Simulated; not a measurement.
Rock-salt SrS was calculated with Hartree–Fock (PAW).

Run with plane-wave cutoff 460 eV, 8×8×8 k mesh, Fermi–Dirac smearing 0.01 eV, scalar-relativistic PAW data made under PBE.

Results at a series of volumes:

```csv
V (Å³/atom),E − E_lowest (meV/atom)
28.494,11.81
29.243,2.79
29.587,0.80
29.993,0.00
30.743,2.71
31.493,10.18
```

**Question.** What bulk modulus B0 and pressure derivative B′ does a third-order Birch–Murnaghan fit give?

**Answer.** V0 = 29.982 Å³/atom, B0 = 46.7 GPa, B′ = 4.3 (fit to the energies at full precision).

Measured, for comparison: equilibrium volume per atom 27.32 Å³/atom (temperature not stated, not corrected to a static lattice; as tabulated in Roshan et al. (2021), arXiv:2110.13857). Computed (rounded) less measured: equilibrium volume per atom +9.7 %.

The computed numbers hold no vibrational or temperature effects.

It cost roughly 28 core-minutes of CPU time.
